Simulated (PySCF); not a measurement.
# [BH3]− (SMILES [BH3-]) at UB2PLYP/6-31G

Aim: the vertical ionisation energy of [BH3]− at UB2PLYP/6-31G, from 2 runs. The job is set up through a Python script.

The calculation is run with PySCF 2.14.0.

## 1. The structure to begin with

[BH3]−: 4 atoms, total charge -1, spin state doublet. SMILES: `[BH3-]`. Geometry: relaxed at GFN2-xTB.

Bond lengths: B1–H2 1.254 Å, B1–H3 1.254 Å, B1–H4 1.254 Å. Angles: H2–B1–H3 111.5°, H2–B1–H4 111.5°, H3–B1–H4 111.5°.

## 2. A single-point energy at UB2PLYP/6-31G

File calc.py:

```python
from pyscf import gto, dft, mp

system = gto.M(
    atom='''
B      0.284272    -0.070543    -0.441818
H      1.733030     0.855214     1.187674
H     -0.527668    -2.194123     0.223725
H     -1.489614     1.409471    -0.969581
''',
    max_memory=1860,
    verbose=3,
    basis='6-31g',
    spin=1,
    charge=-1,
    unit='bohr',
)

calc0 = dft.UKS(system, xc='0.53*HF + 0.47*B88, 0.73*LYP')
calc0.grids.level = 5
calc0.conv_tol = 1e-10
calc0.kernel()
if not calc0.converged:
    calc0 = calc0.newton().run(calc0.mo_coeff, calc0.mo_occ)

pt = mp.MP2(calc0, frozen=1).run()
e_tot = calc0.e_tot + 0.27 * pt.e_corr
print('PT2 part  %.8f' % (0.27 * pt.e_corr))
print('E = %.10f Eh' % e_tot)
```

On the command line:

```console
$ OMP_NUM_THREADS=1 python calc.py
```

What it wrote:

```text
WARN: HOMO -0.0973739308843933 >= LUMO -0.0973739308843931

converged SCF energy = -26.4768209990899  <S^2> = 0.7538135  2S+1 = 2.0038099
E(UMP2) = -26.5529244665848  E_corr = -0.0761034674949327
E(SCS-UMP2) = -26.5593870628248  E_corr = -0.082566063734863
PT2 part  -0.02054794
E = -26.4973689353 Eh
```

Wall time 2.4 s (1 thread of Arm Neoverse V1, shared host); peak memory 0.18 GiB.

## 3. Singlet neutral BH3 at the same level

File job.py:

```python
from pyscf import gto, dft, mp

molecule = gto.Mole()
molecule.atom = 'B 0.150430 -0.037330 -0.233800; H 0.917080 0.452560 0.628490; H -0.279230 -1.161080 0.118390; H -0.788270 0.745860 -0.513080'
molecule.max_memory = 1860
molecule.basis = '6-31g'
molecule.verbose = 4
molecule.build()

mf = dft.RKS(molecule)
mf.xc = '0.53*HF + 0.47*B88, 0.73*LYP'
mf.conv_tol = 1e-10
mf.grids.level = 5
mf.kernel()
if not mf.converged:
    mf = mf.newton().run(mf.mo_coeff, mf.mo_occ)

pt = mp.MP2(mf, frozen=1).run()
e_final = mf.e_tot + 0.27 * pt.e_corr
print('PT2 part  %.8f' % (0.27 * pt.e_corr))
print('E = %.10f Eh' % e_final)
```

On the command line:

```console
$ OMP_NUM_THREADS=1 python job.py
```

What it wrote:

```text
PySCF version 2.14.0

[INPUT] num. atoms = 4
[INPUT] num. electrons = 8
[INPUT] charge = 0
[INPUT] spin (= nelec alpha-beta = 2S) = 0
[INPUT] symmetry False subgroup None
[INPUT] Mole.unit = angstrom
[INPUT] Symbol           X                Y                Z      unit          X                Y                Z       unit  Magmom
[INPUT]  1 B      0.150430000000  -0.037330000000  -0.233800000000 AA    0.284271500918  -0.070543476230  -0.441817967923 Bohr   0.0
[INPUT]  2 H      0.917080000000   0.452560000000   0.628490000000 AA    1.733030034316   0.855214454933   1.187673972028 Bohr   0.0
[INPUT]  3 H     -0.279230000000  -1.161080000000   0.118390000000 AA   -0.527668225762  -2.194123208710   0.223724675887 Bohr   0.0
[INPUT]  4 H     -0.788270000000   0.745860000000  -0.513080000000 AA   -1.489614412211   1.409471127268  -0.969580679992 Bohr   0.0

nuclear repulsion = 7.09735120721783
number of shells = 11
number of NR pGTOs = 34
number of NR cGTOs = 15
basis = 6-31g
ecp = {}

******** <class 'pyscf.dft.rks.RKS'> ********
method = RKS
initial guess = minao
damping factor = 0
level_shift factor = 0
DIIS = <class 'pyscf.scf.diis.CDIIS'>
diis_start_cycle = 1
diis_space = 8
diis_damp = 0
SCF conv_tol = 1e-10
SCF conv_tol_grad = None
SCF max_cycles = 50
direct_scf = True
direct_scf_tol = 1e-13
XC library pyscf.dft.libxc version 7.0.0
    S. Lehtola, C. Steigemann, M. J.T. Oliveira, and M. A.L. Marques.,  SoftwareX 7, 1–5 (2018)
XC functionals = 0.53*HF + 0.47*B88, 0.73*LYP
    A. D. Becke.,  Phys. Rev. A 38, 3098 (1988)
    C. Lee, W. Yang, and R. G. Parr.,  Phys. Rev. B 37, 785 (1988)
    B. Miehlich, A. Savin, H. Stoll, and H. Preuss.,  Chem. Phys. Lett. 157, 200 (1989)
radial grids:
    Treutler-Ahlrichs [JCP 102, 346 (1995); DOI:10.1063/1.469408] (M4) radial grids

becke partition: Becke, JCP 88, 2547 (1988); DOI:10.1063/1.454033
pruning grids: <function nwchem_prune>
grids dens level: 5
symmetrized grids: False
atomic radii adjust function: <function treutler_atomic_radii_adjust>
small_rho_cutoff = 0
Set gradient conv threshold to 1e-05
Initial guess from minao.
tot grids = 113784
init E= -26.2074976591383
  HOMO = -0.351644864084967  LUMO = -0.0973739139766754  gap/eV = 6.91906
cycle= 1 E= -26.4845850995715  delta_E= -0.277  |g|= 0.105  |ddm|= 1.32
  HOMO = -0.397720212013284  LUMO = -0.0476942333171086  gap/eV = 9.52469
cycle= 2 E= -26.489891729212  delta_E= -0.00531  |g|= 0.0331  |ddm|= 0.17
  HOMO = -0.390047628297806  LUMO = -0.031135938309524  gap/eV = 9.76648
cycle= 3 E= -26.4903317319386  delta_E= -0.00044  |g|= 0.00818  |ddm|= 0.0413
  HOMO = -0.393013537189809  LUMO = -0.0342792116538551  gap/eV = 9.76166
cycle= 4 E= -26.4903689450987  delta_E= -3.72e-05  |g|= 0.000703  |ddm|= 0.0145
  HOMO = -0.392657135373362  LUMO = -0.0340794402667346  gap/eV = 9.75740
cycle= 5 E= -26.4903692772165  delta_E= -3.32e-07  |g|= 6.95e-05  |ddm|= 0.00181
  HOMO = -0.39266829154731  LUMO = -0.0340854060271183  gap/eV = 9.75754
cycle= 6 E= -26.4903692815422  delta_E= -4.33e-09  |g|= 4.48e-06  |ddm|= 0.000296
  HOMO = -0.392666413542837  LUMO = -0.0340834843391637  gap/eV = 9.75754
cycle= 7 E= -26.4903692815545  delta_E= -1.23e-11  |g|= 1.01e-07  |ddm|= 1.59e-05
  HOMO = -0.392666465653601  LUMO = -0.0340835422295818  gap/eV = 9.75754
Extra cycle  E= -26.4903692815545  delta_E= 1.42e-14  |g|= 1.96e-08  |ddm|= 1.83e-07
converged SCF energy = -26.4903692815545

******** <class 'pyscf.mp.mp2.RMP2'> ********
nocc = 3, nmo = 14
frozen orbitals 1
E(RMP2) = -26.5630876143118  E_corr = -0.072718332757264
E(SCS-RMP2) = -26.5720014964322  E_corr = -0.081632214877693
E_corr(same-spin) = -0.00649590511271976
E_corr(oppo-spin) = -0.0662224276445442
PT2 part  -0.01963395
E = -26.5100032314 Eh
```

Run time: 1.4 s. Hardware: 1 thread of Arm Neoverse V1, shared host; peak memory 0.17 GiB.

## 4. What came out

Level: UB2PLYP/6-31G, 1 core orbital frozen.

| quantity | value |
| --- | --- |
| doublet [BH3]−: total energy | -26.49737 Eh |
| doublet [BH3]−: HOMO energy (SCF part's orbitals) (highest over α and β) | 1.78 eV |
| doublet [BH3]−: LUMO energy (SCF part's orbitals) (lowest over α and β) | 8.73 eV |
| doublet [BH3]−: ⟨S²⟩ | 0.754 |
| singlet neutral BH3: total energy | -26.51000 Eh |
| singlet neutral BH3: dipole moment (SCF part) | 0.85 D |
| singlet neutral BH3: HOMO energy (SCF part's orbitals) | -10.68 eV |
| singlet neutral BH3: LUMO energy (SCF part's orbitals) | -0.93 eV |
| singlet neutral BH3: HOMO–LUMO gap (SCF part's orbitals) | 9.76 eV |
| vertical ionisation energy (to the singlet neutral) | -0.344 eV |

What this shows: The species is unbound against losing an electron at this level, by 0.34 eV (−33.2 kJ/mol); missing correlation or diffuse functions can give that sign where the real anion is bound. The HOMO (doublet [BH3]−) lies at positive energy, 1.78 eV; only total energies tell whether the electron is bound.
